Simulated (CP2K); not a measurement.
# C2H3ClO (SMILES CC(=O)Cl): PBE/DZVP-MOLOPT-SR-GTH (core potential)

Aim: the vertical ionisation energy of C2H3ClO at PBE/DZVP-MOLOPT-SR-GTH (core potential), from 2 runs. 

The calculation is run with CP2K 2026.2.

1 further run of the same task is left out (it didn't finish).

**What was measured.**

NIST CCCBDB quotes, for the gas: dipole moment 2.72 D.

How close the calculation comes is told below.

## (1) The molecule

C2H3ClO: 7 atoms, total charge 0, spin state singlet. SMILES: `CC(=O)Cl`. The shape is that of a PBE0-D4/def2-TZVP optimisation.

Bond lengths: C1–C2 1.491 Å, C2–O3 1.179 Å, C2–Cl4 1.794 Å, C1–H5 1.089 Å, C1–H6 1.091 Å, C1–H7 1.091 Å. Angles: C1–C2–O3 127.8°, C1–C2–Cl4 111.8°, O3–C2–Cl4 120.4°, C2–C1–H5 109.4°, C2–C1–H6 109.4°, C2–C1–H7 109.4°, H5–C1–H6 110.6°, H5–C1–H7 110.6°, H6–C1–H7 107.3°.

## (2) A single-point energy at PBE/DZVP-MOLOPT-SR-GTH (core potential)

The input, job.inp:

```
&GLOBAL
  PROJECT_NAME job
  RUN_TYPE ENERGY
  PRINT_LEVEL MEDIUM
&END GLOBAL

&FORCE_EVAL
  METHOD QUICKSTEP
  &DFT
    BASIS_SET_FILE_NAME BASIS_MOLOPT
    POTENTIAL_FILE_NAME GTH_POTENTIALS
    CHARGE 0
    MULTIPLICITY 1
    &QS
      METHOD GPW
      EPS_DEFAULT 1.0E-10
    &END QS
    &MGRID
      CUTOFF 400
      REL_CUTOFF 50
      NGRIDS 4
    &END MGRID
    &POISSON
      PERIODIC NONE
      POISSON_SOLVER MULTIPOLE
    &END POISSON
    &SCF
      SCF_GUESS ATOMIC
      EPS_SCF 1.0E-06
      MAX_SCF 40
      &OT ON
        MINIMIZER DIIS
        PRECONDITIONER FULL_ALL
      &END OT
      &OUTER_SCF
        EPS_SCF 1.0E-06
        MAX_SCF 10
      &END OUTER_SCF
    &END SCF
    &XC
      &XC_FUNCTIONAL PBE
      &END XC_FUNCTIONAL
    &END XC
    &PRINT
      &MOMENTS
        PERIODIC F
        REFERENCE COM
        MAX_MOMENT 1
      &END MOMENTS
      &MO_CUBES
        NLUMO 1
        NHOMO -1
        WRITE_CUBE F
      &END MO_CUBES
      &HIRSHFELD OFF
      &END HIRSHFELD
    &END PRINT
  &END DFT
  &SUBSYS
    &CELL
      ABC [angstrom] 9.3 9.7 8.8
      PERIODIC NONE
    &END CELL
    &COORD
      UNIT bohr
      C      0.2734623     1.2600127     0.2054132
      C      0.0326545    -1.5418842     0.0407236
      O      1.2879239    -3.0819165     1.0488736
      Cl    -2.5267339    -2.4695319    -1.9785999
      H      1.8392704     1.7409102     1.4501947
      H     -1.4899357     2.0597448     0.9147219
      H      0.5833774     2.0326839    -1.6813460
    &END COORD
    &TOPOLOGY
      &CENTER_COORDINATES
      &END CENTER_COORDINATES
    &END TOPOLOGY
    &KIND C
      BASIS_SET DZVP-MOLOPT-SR-GTH-q4
      POTENTIAL GTH-PBE-q4
    &END KIND
    &KIND O
      BASIS_SET DZVP-MOLOPT-SR-GTH-q6
      POTENTIAL GTH-PBE-q6
    &END KIND
    &KIND Cl
      BASIS_SET DZVP-MOLOPT-SR-GTH-q7
      POTENTIAL GTH-PBE-q7
    &END KIND
    &KIND H
      BASIS_SET DZVP-MOLOPT-SR-GTH-q1
      POTENTIAL GTH-PBE-q1
    &END KIND
  &END SUBSYS
&END FORCE_EVAL
```

Started as:

```console
$ OMP_NUM_THREADS=1 cp2k.psmp job.inp > job.out
```

The log of the run:

```text
CP2K| version string:                                       CP2K version 2026.2
[...]
 GLOBAL| Method name                                                        CP2K
[...]
 GLOBAL| Run type                                                         ENERGY
[...]
 DFT| Spin restricted Kohn-Sham (RKS) calculation                            RKS
 DFT| Multiplicity                                                             1
[...]
 DFT| Charge                                                                   0
[...]
 FUNCTIONAL| PBE:
 QS| Method:                                                                 GPW
[...]
 QS| Density cutoff [a.u.]:                                                200.0
[...]
 QS| Relative density cutoff [a.u.]:                                        25.0
[...]
                             - Atoms:                                          7
[...]
                             - Spherical basis functions:                     67
[...]
 Number of electrons:                                                         24
[...]
     1 OT DIIS     0.15E+00    0.8     0.21401056       -41.5637129288 -4.16E+01
[...]
    27 OT DIIS     0.15E+00    0.8     0.00000091       -44.1734863062 -7.67E-11
  *** SCF run converged in    27 steps ***
[...]
  Overlap energy of the core charge distribution:               0.00000198032353
  Self energy of the core charge distribution:               -106.14141260650339
  Core Hamiltonian energy:                                     29.44688567332086
  Hartree energy:                                              43.46739424262874
  Exchange-correlation energy:                                -10.94635559594273
  Total energy:                                               -44.17348630617300
[...]
                     Mulliken Population Analysis
 #  Atom  Element  Kind  Atomic population                           Net charge
       1     C        1          4.256117                             -0.256117
       2     C        1          3.814150                              0.185850
       3     O        2          6.188200                             -0.188200
       4     Cl       3          7.040649                             -0.040649
       5     H        4          0.904227                              0.095773
       6     H        4          0.898340                              0.101660
       7     H        4          0.898318                              0.101682
 # Total charge                             24.000000                 -0.000000
[...]
  Dipole moment [Debye]
    X= -0.2814262E-01 Y=  0.2660806E+01 Z= -0.4596314E-01  Total=      2.6613514
[...]
 HOMO - LUMO gap [eV] :    4.929801
 ENERGY| Total FORCE_EVAL ( QS ) energy [hartree]            -44.173486306172997
[...]
```

Run time: 23 s. Hardware: 1 thread of Arm Neoverse V2, shared host; peak memory 0.67 GiB.

## (3) The doublet cation

The input, molecule.inp:

```
&GLOBAL
   PROJECT_NAME molecule
   RUN_TYPE ENERGY
   PRINT_LEVEL MEDIUM
&END GLOBAL
&FORCE_EVAL
   METHOD QUICKSTEP
   &DFT
      BASIS_SET_FILE_NAME BASIS_MOLOPT
      POTENTIAL_FILE_NAME GTH_POTENTIALS
      CHARGE 1
      MULTIPLICITY 2
      UNRESTRICTED_KOHN_SHAM T
      # Quickstep
      &QS
         METHOD GPW
         EPS_DEFAULT 1.0E-10
      &END QS
      &MGRID
         CUTOFF 400
         REL_CUTOFF 50
         NGRIDS 4
      &END MGRID
      # cluster boundary conditions
      &POISSON
         PERIODIC NONE
         POISSON_SOLVER MULTIPOLE
      &END POISSON
      &SCF
         SCF_GUESS ATOMIC
         EPS_SCF 1.0E-06
         MAX_SCF 40
         &OT ON
            MINIMIZER CG
            PRECONDITIONER FULL_SINGLE_INVERSE
         &END OT
         &OUTER_SCF
            EPS_SCF 1.0E-06
            MAX_SCF 10
         &END OUTER_SCF
      &END SCF
      &XC
         &XC_FUNCTIONAL PBE
         &END XC_FUNCTIONAL
      &END XC
      &PRINT
         &MOMENTS
            PERIODIC F
            REFERENCE COM
            MAX_MOMENT 1
         &END MOMENTS
         &MO_CUBES
            NLUMO 3
            NHOMO -1
            WRITE_CUBE F
         &END MO_CUBES
         &HIRSHFELD OFF
         &END HIRSHFELD
      &END PRINT
   &END DFT
   &SUBSYS
      &CELL
         ABC [angstrom] 9.3 9.7 8.8
         PERIODIC NONE
      &END CELL
      &COORD
         UNIT bohr
         C      0.2734623     1.2600127     0.2054132
         C      0.0326545    -1.5418842     0.0407236
         O      1.2879239    -3.0819165     1.0488736
         Cl    -2.5267339    -2.4695319    -1.9785999
         H      1.8392704     1.7409102     1.4501947
         H     -1.4899357     2.0597448     0.9147219
         H      0.5833774     2.0326839    -1.6813460
      &END COORD
      &TOPOLOGY
         &CENTER_COORDINATES
         &END CENTER_COORDINATES
      &END TOPOLOGY
      &KIND C
         BASIS_SET DZVP-MOLOPT-SR-GTH-q4
         POTENTIAL GTH-PBE-q4
      &END KIND
      &KIND O
         BASIS_SET DZVP-MOLOPT-SR-GTH-q6
         POTENTIAL GTH-PBE-q6
      &END KIND
      &KIND Cl
         BASIS_SET DZVP-MOLOPT-SR-GTH-q7
         POTENTIAL GTH-PBE-q7
      &END KIND
      &KIND H
         BASIS_SET DZVP-MOLOPT-SR-GTH-q1
         POTENTIAL GTH-PBE-q1
      &END KIND
   &END SUBSYS
&END FORCE_EVAL
```

Started as:

```console
$ OMP_NUM_THREADS=1 cp2k.psmp -i molecule.inp > molecule.out 2>&1
```

The log of the run:

```text
CP2K| version string:                                       CP2K version 2026.2
[...]
 GLOBAL| Method name                                                        CP2K
[...]
 GLOBAL| Run type                                                         ENERGY
[...]
 DFT| Spin unrestricted (spin-polarized) Kohn-Sham calculation               UKS
 DFT| Multiplicity                                                             2
[...]
 DFT| Charge                                                                   1
[...]
 FUNCTIONAL| PBE:
 QS| Method:                                                                 GPW
[...]
 QS| Density cutoff [a.u.]:                                                200.0
[...]
 QS| Relative density cutoff [a.u.]:                                        25.0
[...]
                             - Atoms:                                          7
[...]
                             - Spherical basis functions:                     67
[...]
 Number of electrons:                                                         12
[...]
     1 OT CG       0.80E-01    1.2     0.08152931       -41.4687848370 -4.15E+01
[...]
    13 OT CG       0.10E+00    1.3     0.00000100       -43.7804551388 -3.71E-10
  *** SCF run converged in    13 steps ***
[...]
  Overlap energy of the core charge distribution:               0.00000198032353
  Self energy of the core charge distribution:               -106.14141260650339
  Core Hamiltonian energy:                                     28.94746749249695
  Hartree energy:                                              43.97754731993076
  Exchange-correlation energy:                                -10.56405932506105
  Total energy:                                               -43.78045513881320
[...]
                     Mulliken Population Analysis
 #  Atom  Element  Kind  Atomic population (alpha,beta) Net charge  Spin moment
       1     C        1         2.109941     2.028152    -0.138093     0.081790
       2     C        1         1.853785     1.919674     0.226541    -0.065890
       3     O        2         3.229554     2.636618     0.133827     0.592936
       4     Cl       3         3.498860     3.124745     0.376395     0.374115
       5     H        4         0.437443     0.438281     0.124276    -0.000839
       6     H        4         0.435255     0.426231     0.138514     0.009024
       7     H        4         0.435162     0.426298     0.138540     0.008864
 # Total charge and spin       12.000000    11.000000     1.000000     1.000000
[...]
  Dipole moment [Debye]
    X=  0.5283088E+00 Y=  0.2810483E+01 Z=  0.3927934E+00  Total=      2.8865573
[...]
 HOMO - LUMO gap [eV] :    0.431159
 ENERGY| Total FORCE_EVAL ( QS ) energy [hartree]            -43.780455138813196
[...]
```

It took 1.8 min on 1 thread of Arm Neoverse V2, shared host; peak memory 0.84 GiB.

## (4) Summary of results

Level: PBE/DZVP-MOLOPT-SR-GTH (core potential).

| quantity | value |
| --- | --- |
| singlet C2H3ClO: total energy | -44.17349 Eh |
| singlet C2H3ClO: dipole moment | 2.66 D |
| singlet C2H3ClO: HOMO energy | -6.98 eV |
| singlet C2H3ClO: LUMO energy | -2.05 eV |
| singlet C2H3ClO: HOMO–LUMO gap | 4.93 eV |
| doublet cation: total energy | -43.78046 Eh |
| doublet cation: HOMO energy (highest over α and β) | -14.76 eV |
| doublet cation: LUMO energy (lowest over α and β) | -14.33 eV |
| doublet cation: ⟨S²⟩ | 0.756 |
| vertical ionisation energy (to the doublet cation) | 10.695 eV |

The vertical ionisation energy comes to 10.69 eV (1032 kJ/mol). −ε(HOMO) before ionisation, 6.98 eV, is 3.71 eV below this ionisation energy. At PBE/DZVP-MOLOPT-SR-GTH: Experiment gives 2.72 D for the dipole moment (NIST CCCBDB), so the computed value is 0.06 D (2.2 %) too low.
